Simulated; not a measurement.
# PH₃+ (doublet): wB97M-V, B2PLYP, RPA-PBE over a scan of the scale of all distances, 6-31G

How well do these functionals follow the top wave-function level for PH₃+ (doublet) over a scan of the scale of all distances?

Method: 6-31G, all electrons in the functionals, frozen cores in the correlation of double hybrids and RPA; program: unnamed code, Gaussian basis.

To be run: wB97M-V, B2PLYP, RPA-PBE, at 0.886; 1.000; 1.125; 1.279; 1.523; 1.782; 1.989; 2.396.

22 further runs of the same task are left out: 1 for a known fault of the program, 15 that didn't finish, 6 set aside as unsound or not needed.

## Step 1: What is computed

The geometry derives from a PBE0/def2-TZVP stationary point (not a proven minimum). All distances are scaled together.

4 atoms, charge 1, spin multiplicity 2.

Atoms are counted from 1 here; the program's logs count them from 0.

Bond lengths: P1–H2 1.405 Å, P1–H3 1.405 Å, P1–H4 1.405 Å. Angles: H2–P1–H3 113.3°, H2–P1–H4 113.3°, H3–P1–H4 113.3°.

No dispersion term is added; wB97M-V holds VV10 nonlocal correlation.

The geometry shown and the zero of energy belong to the point 1.000. The yardstick, FCI, and other wave-function levels (R restricted, U unrestricted, valence and pair active spaces) come from earlier runs.

## Step 2: wB97M-V, 0.886

in.yaml

```yaml
crystal:
  periodic: [false, false, false]
  atoms:
    - {symbol: P, position_ang: [0.000070, -0.000040, -0.029186]}
    - {symbol: H, position_ang: [1.199690, 0.012852, 0.301838]}
    - {symbol: H, position_ang: [-0.611702, 1.033772, 0.296082]}
    - {symbol: H, position_ang: [-0.590152, -1.045406, 0.298956]}
basis:
  gaussian: {orbitals: 6-31G}
total_charge: 1
magnetization: {spin_polarized: true, initial_magnetization: 1}
hamiltonian: {xc: {name: wB97M-V}}
output: {forces: true, orbitals: {seedname: orbitals}}
```

Launch:

```
dft run in.yaml --threads 1 --pin off --events-out ev --progress --plain --max-ram 2393MiB
```

The program printed (excerpt; [...] marks lines left out):

```text
Functional definition: wB97M-V
  name "wB97M-V"
  cite "Mardirossian & Head-Gordon, J. Chem. Phys. 144, 214110 (2016) doi:10.1063/1.4952647"
  cite "Becke, J. Chem. Phys. 107, 8554 (1997) doi:10.1063/1.475007"
  cite "Vydrov & Van Voorhis, J. Chem. Phys. 133, 244103 (2010) doi:10.1063/1.3521275"
  # Of w^i u^j: cxij and so on, Table III.
[...]
  gx(w, u) = 1 - cx + cx01*u + cx10*w
  gss(w, u) = css00 + css04*u^4 + css10*w + css20*w^2 + css43*w^4*u^3
  gos(w, u) = cos00 + cos10*w + (cos20 + cos21*u)*w^2 + (cos60 + cos61*u)*w^6
[...]
      + integral(e_c_pw_mod_opposite_spin*gos(b97_w_opposite, b97_u_opposite)) + vv10(b, c)
236 factors; integrals over basis functions are off by at most 1.5e-4 eV
93 factors; integrals over basis functions are off by at most 3.6e-6 eV
[...]
mean field -9323.76675007 eV, -342.6421081891 hartree, gradient 4.9e-5 eV, S^2 0.750976; 0 other end points of the search recorded, 0 dependent functions left out
[...]
reference -9323.76677505 eV, -342.6421091071 hartree; 9, 8 occupied and 10, 11 virtual orbitals, 236 factors
Total energy: -9323.76677505 eV, -342.6421091071 hartree
Atom 0 at     0.000070    -0.000040    -0.029186 Å, force     0.009615    -0.005355    -3.945890 eV/Å
Atom 1 at     1.199690     0.012852     0.301838 Å, force     5.633623     0.060228     1.328798 eV/Å
Atom 2 at    -0.611702     1.033772     0.296082 Å, force    -2.872216     4.854243     1.301798 eV/Å
Atom 3 at    -0.590152    -1.045406     0.298956 Å, force    -2.771022    -4.909115     1.315294 eV/Å
Dipole moment:    -0.000216     0.000121     0.089381 e Å
```

Run time: 2.6 s. Hardware: 1 thread of Arm Neoverse V1, shared host.

From the report: ⟨S²⟩ of the determinant 0.751 (pure doublet: 0.75).

## Step 3: wB97M-V, 1.000

in.yaml

```yaml
crystal:
  periodic: [false, false, false]
  atoms:
    - {symbol: P, position_ang: [0.000079, -0.000045, -0.032941]}
    - {symbol: H, position_ang: [1.354052, 0.014506, 0.340675]}
    - {symbol: H, position_ang: [-0.690409, 1.166785, 0.334178]}
    - {symbol: H, position_ang: [-0.666085, -1.179917, 0.337423]}
basis:
  gaussian: {orbitals: 6-31G}
total_charge: 1
magnetization: {spin_polarized: true, initial_magnetization: 1}
hamiltonian: {xc: {name: wB97M-V}}
output: {forces: true, orbitals: {seedname: orbitals}}
```

Same command.

The program printed:

```text
Functional definition: wB97M-V
  name "wB97M-V"
  cite "Mardirossian & Head-Gordon, J. Chem. Phys. 144, 214110 (2016) doi:10.1063/1.4952647"
  cite "Becke, J. Chem. Phys. 107, 8554 (1997) doi:10.1063/1.475007"
  cite "Vydrov & Van Voorhis, J. Chem. Phys. 133, 244103 (2010) doi:10.1063/1.3521275"
  # Of w^i u^j: cxij and so on, Table III.
  parameter omega = 0.3/bohr
  parameter cx = 0.15
  parameter cx01 = 1.007
  parameter cx10 = 0.259
  parameter css00 = 0.443
  parameter css04 = -1.437
  parameter css10 = -4.535
  parameter css20 = -3.390
  parameter css43 = 4.278
  parameter cos00 = 1.000
  parameter cos10 = 1.358
  parameter cos20 = 2.924
  parameter cos21 = -8.812
  parameter cos60 = -1.390
  parameter cos61 = 9.142
  parameter b = 6.0
  parameter c = 0.01
  gx(w, u) = 1 - cx + cx01*u + cx10*w
  gss(w, u) = css00 + css04*u^4 + css10*w + css20*w^2 + css43*w^4*u^3
  gos(w, u) = cos00 + cos10*w + (cos20 + cos21*u)*w^2 + (cos60 + cos61*u)*w^6
  exchange = spin_sum(e_x_unif_sr(omega)*gx(b97_w, b97_u_x)) + cx*exact_x_sr(omega) + exact_x_lr(omega)
  correlation = spin_sum(e_c_pw_mod_same_spin*gss(b97_w, b97_u_same))
      + integral(e_c_pw_mod_opposite_spin*gos(b97_w_opposite, b97_u_opposite)) + vv10(b, c)
236 factors; integrals over basis functions are off by at most 2.3e-4 eV
93 factors; integrals over basis functions are off by at most 4.8e-6 eV
mean field evaluation 1: about -9324.8266 eV, gradient 5.0e0 eV
mean field evaluation 2: about -9324.9843 eV, gradient 1.6e0 eV
mean field evaluation 4: about -9325.0005 eV, gradient 2.6e-1 eV
mean field evaluation 8: about -9325.0402 eV, gradient 2.5e-2 eV
mean field evaluation 16: about -9325.0402 eV, gradient 1.5e-5 eV
mean field -9325.04021408 eV, -342.6889071280 hartree, gradient 1.5e-5 eV, S^2 0.751178; 0 other end points of the search recorded, 0 dependent functions left out
the calculation of the forces begins
reference -9325.04023966 eV, -342.6889080683 hartree; 9, 8 occupied and 10, 11 virtual orbitals, 236 factors
Total energy: -9325.04023966 eV, -342.6889080683 hartree
Atom 0 at     0.000079    -0.000045    -0.032941 Å, force    -0.000187     0.000088     0.065212 eV/Å
Atom 1 at     1.354052     0.014506     0.340675 Å, force     0.233921     0.002395    -0.021171 eV/Å
Atom 2 at    -0.690409     1.166785     0.334178 Å, force    -0.118966     0.201278    -0.022301 eV/Å
Atom 3 at    -0.666085    -1.179917     0.337423 Å, force    -0.114768    -0.203761    -0.021741 eV/Å
Dipole moment:    -0.000273     0.000154     0.113385 e Å
```

Wall time 2.7 s (1 thread of Arm Neoverse V1, shared host).

From the report: ⟨S²⟩ of the determinant 0.751 (pure doublet: 0.75).

## Step 4: wB97M-V, 1.125

in.yaml

```yaml
crystal:
  periodic: [false, false, false]
  atoms:
    - {symbol: P, position_ang: [0.000089, -0.000050, -0.037059]}
    - {symbol: H, position_ang: [1.523309, 0.016319, 0.383259]}
    - {symbol: H, position_ang: [-0.776710, 1.312633, 0.375950]}
    - {symbol: H, position_ang: [-0.749346, -1.327406, 0.379600]}
basis:
  gaussian: {orbitals: 6-31G}
total_charge: 1
magnetization: {spin_polarized: true, initial_magnetization: 1}
hamiltonian: {xc: {name: wB97M-V}}
output: {orbitals: {seedname: orbitals}}
```

Launched as before.

The program printed:

```text
Functional definition: wB97M-V
  name "wB97M-V"
  cite "Mardirossian & Head-Gordon, J. Chem. Phys. 144, 214110 (2016) doi:10.1063/1.4952647"
  cite "Becke, J. Chem. Phys. 107, 8554 (1997) doi:10.1063/1.475007"
  cite "Vydrov & Van Voorhis, J. Chem. Phys. 133, 244103 (2010) doi:10.1063/1.3521275"
  # Of w^i u^j: cxij and so on, Table III.
  parameter omega = 0.3/bohr
  parameter cx = 0.15
  parameter cx01 = 1.007
  parameter cx10 = 0.259
  parameter css00 = 0.443
  parameter css04 = -1.437
  parameter css10 = -4.535
  parameter css20 = -3.390
  parameter css43 = 4.278
  parameter cos00 = 1.000
  parameter cos10 = 1.358
  parameter cos20 = 2.924
  parameter cos21 = -8.812
  parameter cos60 = -1.390
  parameter cos61 = 9.142
  parameter b = 6.0
  parameter c = 0.01
  gx(w, u) = 1 - cx + cx01*u + cx10*w
  gss(w, u) = css00 + css04*u^4 + css10*w + css20*w^2 + css43*w^4*u^3
  gos(w, u) = cos00 + cos10*w + (cos20 + cos21*u)*w^2 + (cos60 + cos61*u)*w^6
  exchange = spin_sum(e_x_unif_sr(omega)*gx(b97_w, b97_u_x)) + cx*exact_x_sr(omega) + exact_x_lr(omega)
  correlation = spin_sum(e_c_pw_mod_same_spin*gss(b97_w, b97_u_same))
      + integral(e_c_pw_mod_opposite_spin*gos(b97_w_opposite, b97_u_opposite)) + vv10(b, c)
236 factors; integrals over basis functions are off by at most 2.7e-4 eV
93 factors; integrals over basis functions are off by at most 6.4e-6 eV
mean field evaluation 1: about -9324.0661 eV, gradient 5.9e0 eV
mean field evaluation 2: about -9324.2910 eV, gradient 2.5e0 eV
mean field evaluation 4: about -9324.3324 eV, gradient 2.8e-1 eV
mean field evaluation 8: about -9324.3571 eV, gradient 3.4e-2 eV
mean field evaluation 16: about -9324.3571 eV, gradient 3.3e-5 eV
mean field -9324.35714697 eV, -342.6638048747 hartree, gradient 3.3e-5 eV, S^2 0.751286; 0 other end points of the search recorded, 0 dependent functions left out
reference -9324.35717327 eV, -342.6638058415 hartree; 9, 8 occupied and 10, 11 virtual orbitals, 236 factors
Total energy: -9324.35717327 eV, -342.6638058415 hartree
```

Wall time 2.6 s (1 thread of Arm Neoverse V1, shared host).

From the report: ⟨S²⟩ of the determinant 0.751 (pure doublet: 0.75).

From 1.000: +0.683 eV.

## Step 5: wB97M-V, 1.279

in.yaml

```yaml
crystal:
  periodic: [false, false, false]
  atoms:
    - {symbol: P, position_ang: [0.000102, -0.000057, -0.042132]}
    - {symbol: H, position_ang: [1.731833, 0.018553, 0.435723]}
    - {symbol: H, position_ang: [-0.883033, 1.492318, 0.427413]}
    - {symbol: H, position_ang: [-0.851923, -1.509113, 0.431563]}
basis:
  gaussian: {orbitals: 6-31G}
total_charge: 1
magnetization: {spin_polarized: true, initial_magnetization: 1}
hamiltonian: {xc: {name: wB97M-V}}
output: {forces: true, orbitals: {seedname: orbitals}}
```

Launched as before.

The program printed:

```text
Functional definition: wB97M-V
  name "wB97M-V"
  cite "Mardirossian & Head-Gordon, J. Chem. Phys. 144, 214110 (2016) doi:10.1063/1.4952647"
  cite "Becke, J. Chem. Phys. 107, 8554 (1997) doi:10.1063/1.475007"
  cite "Vydrov & Van Voorhis, J. Chem. Phys. 133, 244103 (2010) doi:10.1063/1.3521275"
  # Of w^i u^j: cxij and so on, Table III.
  parameter omega = 0.3/bohr
  parameter cx = 0.15
  parameter cx01 = 1.007
  parameter cx10 = 0.259
  parameter css00 = 0.443
  parameter css04 = -1.437
  parameter css10 = -4.535
  parameter css20 = -3.390
  parameter css43 = 4.278
  parameter cos00 = 1.000
  parameter cos10 = 1.358
  parameter cos20 = 2.924
  parameter cos21 = -8.812
  parameter cos60 = -1.390
  parameter cos61 = 9.142
  parameter b = 6.0
  parameter c = 0.01
  gx(w, u) = 1 - cx + cx01*u + cx10*w
  gss(w, u) = css00 + css04*u^4 + css10*w + css20*w^2 + css43*w^4*u^3
  gos(w, u) = cos00 + cos10*w + (cos20 + cos21*u)*w^2 + (cos60 + cos61*u)*w^6
  exchange = spin_sum(e_x_unif_sr(omega)*gx(b97_w, b97_u_x)) + cx*exact_x_sr(omega) + exact_x_lr(omega)
  correlation = spin_sum(e_c_pw_mod_same_spin*gss(b97_w, b97_u_same))
      + integral(e_c_pw_mod_opposite_spin*gos(b97_w_opposite, b97_u_opposite)) + vv10(b, c)
236 factors; integrals over basis functions are off by at most 2.9e-4 eV
93 factors; integrals over basis functions are off by at most 8.6e-6 eV
mean field evaluation 1: about -9321.9305 eV, gradient 7.3e0 eV
mean field evaluation 2: about -9322.2681 eV, gradient 4.2e0 eV
mean field evaluation 4: about -9322.3997 eV, gradient 2.7e-1 eV
mean field evaluation 8: about -9322.4104 eV, gradient 1.7e-2 eV
mean field evaluation 16: about -9322.4104 eV, gradient 2.2e-5 eV
mean field -9322.41044284 eV, -342.5922648177 hartree, gradient 2.2e-5 eV, S^2 0.750808; 0 other end points of the search recorded, 0 dependent functions left out
the calculation of the forces begins
reference -9322.41046991 eV, -342.5922658125 hartree; 9, 8 occupied and 10, 11 virtual orbitals, 236 factors
Total energy: -9322.41046991 eV, -342.5922658125 hartree
Atom 0 at     0.000102    -0.000057    -0.042132 Å, force    -0.005702     0.003233     2.380679 eV/Å
Atom 1 at     1.731833     0.018553     0.435723 Å, force    -3.241629    -0.034708    -0.801347 eV/Å
Atom 2 at    -0.883033     1.492318     0.427413 Å, force     1.652781    -2.793226    -0.785782 eV/Å
Atom 3 at    -0.851923    -1.509113     0.431563 Å, force     1.594551     2.824701    -0.793550 eV/Å
Dipole moment:    -0.000439     0.000248     0.182594 e Å
```

Wall time 3.1 s (1 thread of Arm Neoverse V1, shared host).

From the report: ⟨S²⟩ of the determinant 0.751 (pure doublet: 0.75).

From 1.000: +2.630 eV.

## Step 6: wB97M-V, 1.523

in.yaml

```yaml
crystal:
  periodic: [false, false, false]
  atoms:
    - {symbol: P, position_ang: [0.000121, -0.000068, -0.050169]}
    - {symbol: H, position_ang: [2.062221, 0.022093, 0.518848]}
    - {symbol: H, position_ang: [-1.051493, 1.777014, 0.508953]}
    - {symbol: H, position_ang: [-1.014448, -1.797013, 0.513894]}
basis:
  gaussian: {orbitals: 6-31G}
total_charge: 1
magnetization: {spin_polarized: true, initial_magnetization: 1}
hamiltonian: {xc: {name: wB97M-V}}
output: {forces: true, orbitals: {seedname: orbitals}}
```

Launched as before.

The program printed:

```text
Functional definition: wB97M-V
  name "wB97M-V"
  cite "Mardirossian & Head-Gordon, J. Chem. Phys. 144, 214110 (2016) doi:10.1063/1.4952647"
  cite "Becke, J. Chem. Phys. 107, 8554 (1997) doi:10.1063/1.475007"
  cite "Vydrov & Van Voorhis, J. Chem. Phys. 133, 244103 (2010) doi:10.1063/1.3521275"
  # Of w^i u^j: cxij and so on, Table III.
  parameter omega = 0.3/bohr
  parameter cx = 0.15
  parameter cx01 = 1.007
  parameter cx10 = 0.259
  parameter css00 = 0.443
  parameter css04 = -1.437
  parameter css10 = -4.535
  parameter css20 = -3.390
  parameter css43 = 4.278
  parameter cos00 = 1.000
  parameter cos10 = 1.358
  parameter cos20 = 2.924
  parameter cos21 = -8.812
  parameter cos60 = -1.390
  parameter cos61 = 9.142
  parameter b = 6.0
  parameter c = 0.01
  gx(w, u) = 1 - cx + cx01*u + cx10*w
  gss(w, u) = css00 + css04*u^4 + css10*w + css20*w^2 + css43*w^4*u^3
  gos(w, u) = cos00 + cos10*w + (cos20 + cos21*u)*w^2 + (cos60 + cos61*u)*w^6
  exchange = spin_sum(e_x_unif_sr(omega)*gx(b97_w, b97_u_x)) + cx*exact_x_sr(omega) + exact_x_lr(omega)
  correlation = spin_sum(e_c_pw_mod_same_spin*gss(b97_w, b97_u_same))
      + integral(e_c_pw_mod_opposite_spin*gos(b97_w_opposite, b97_u_opposite)) + vv10(b, c)
236 factors; integrals over basis functions are off by at most 2.0e-4 eV
94 factors; integrals over basis functions are off by at most 1.1e-5 eV
mean field evaluation 1: about -9317.7766 eV, gradient 1.1e1 eV
mean field evaluation 2: about -9318.2269 eV, gradient 9.5e0 eV
mean field evaluation 4: about -9319.0094 eV, gradient 4.4e-1 eV
mean field evaluation 8: about -9319.0190 eV, gradient 9.9e-2 eV
mean field evaluation 16: about -9319.0213 eV, gradient 1.1e-3 eV
mean field evaluation 32: about -9318.1481 eV, gradient 4.5e0 eV
mean field -9319.02126025 eV, -342.4677146547 hartree, gradient 4.3e-6 eV, S^2 0.761236; 6 other end points of the search recorded, 0 dependent functions left out
the calculation of the forces begins
reference -9319.02128863 eV, -342.4677156976 hartree; 9, 8 occupied and 10, 11 virtual orbitals, 236 factors
Total energy: -9319.02128863 eV, -342.4677156976 hartree
Atom 0 at     0.000121    -0.000068    -0.050169 Å, force    -0.004918     0.002799     2.061238 eV/Å
Atom 1 at     2.062221     0.022093     0.518848 Å, force    -2.997650    -0.032031    -0.694284 eV/Å
Atom 2 at    -1.051493     1.777014     0.508953 Å, force     1.528207    -2.582818    -0.679886 eV/Å
Atom 3 at    -1.014448    -1.797013     0.513894 Å, force     1.474361     2.612050    -0.687068 eV/Å
Dipole moment:    -0.000575     0.000323     0.238258 e Å
```

Wall time 7.5 s (1 thread of Arm Neoverse V1, shared host).

From the report: ⟨S²⟩ of the determinant 0.761 (pure doublet: 0.75).

From 1.000: +6.019 eV.

## Step 7: wB97M-V, 1.782

in.yaml

```yaml
crystal:
  periodic: [false, false, false]
  atoms:
    - {symbol: P, position_ang: [0.000142, -0.000080, -0.058701]}
    - {symbol: H, position_ang: [2.412921, 0.025850, 0.607083]}
    - {symbol: H, position_ang: [-1.230309, 2.079211, 0.595505]}
    - {symbol: H, position_ang: [-1.186964, -2.102611, 0.601287]}
basis:
  gaussian: {orbitals: 6-31G}
total_charge: 1
magnetization: {spin_polarized: true, initial_magnetization: 1}
hamiltonian: {xc: {name: wB97M-V}}
output: {orbitals: {seedname: orbitals}}
```

The command is unchanged.

The program printed:

```text
Functional definition: wB97M-V
  name "wB97M-V"
  cite "Mardirossian & Head-Gordon, J. Chem. Phys. 144, 214110 (2016) doi:10.1063/1.4952647"
  cite "Becke, J. Chem. Phys. 107, 8554 (1997) doi:10.1063/1.475007"
  cite "Vydrov & Van Voorhis, J. Chem. Phys. 133, 244103 (2010) doi:10.1063/1.3521275"
  # Of w^i u^j: cxij and so on, Table III.
  parameter omega = 0.3/bohr
  parameter cx = 0.15
  parameter cx01 = 1.007
  parameter cx10 = 0.259
  parameter css00 = 0.443
  parameter css04 = -1.437
  parameter css10 = -4.535
  parameter css20 = -3.390
  parameter css43 = 4.278
  parameter cos00 = 1.000
  parameter cos10 = 1.358
  parameter cos20 = 2.924
  parameter cos21 = -8.812
  parameter cos60 = -1.390
  parameter cos61 = 9.142
  parameter b = 6.0
  parameter c = 0.01
  gx(w, u) = 1 - cx + cx01*u + cx10*w
  gss(w, u) = css00 + css04*u^4 + css10*w + css20*w^2 + css43*w^4*u^3
  gos(w, u) = cos00 + cos10*w + (cos20 + cos21*u)*w^2 + (cos60 + cos61*u)*w^6
  exchange = spin_sum(e_x_unif_sr(omega)*gx(b97_w, b97_u_x)) + cx*exact_x_sr(omega) + exact_x_lr(omega)
  correlation = spin_sum(e_c_pw_mod_same_spin*gss(b97_w, b97_u_same))
      + integral(e_c_pw_mod_opposite_spin*gos(b97_w_opposite, b97_u_opposite)) + vv10(b, c)
236 factors; integrals over basis functions are off by at most 1.6e-4 eV
94 factors; integrals over basis functions are off by at most 1.3e-5 eV
mean field evaluation 1: about -9312.5335 eV, gradient 1.7e1 eV
mean field evaluation 2: about -9311.2926 eV, gradient 2.1e1 eV
mean field evaluation 4: about -9315.9708 eV, gradient 6.7e-1 eV
mean field evaluation 8: about -9315.8906 eV, gradient 2.6e-1 eV
mean field evaluation 16: about -9316.6624 eV, gradient 3.0e-4 eV
mean field evaluation 32: about -9316.7223 eV, gradient 2.2e-2 eV
mean field evaluation 64: about -9316.7223 eV, gradient 8.6e-4 eV
mean field evaluation 96: about -9316.6137 eV, gradient 1.8e0 eV
mean field -9316.72233988 eV, -342.3832308892 hartree, gradient 1.1e-5 eV, S^2 1.987999; 7 other end points of the search recorded, 0 dependent functions left out
reference -9316.72236921 eV, -342.3832319674 hartree; 9, 8 occupied and 10, 11 virtual orbitals, 236 factors
Total energy: -9316.72236921 eV, -342.3832319674 hartree
```

It took 11 s on 1 thread of Arm Neoverse V1, shared host.

From the report: ⟨S²⟩ of the determinant 1.988 (pure doublet: 0.75). The determinant is far from a pure spin state, so its energy mixes those of several spin states (harmless only where they are near-degenerate, as at dissociation).

From 1.000: +8.318 eV.

[end of part 1 of 3]
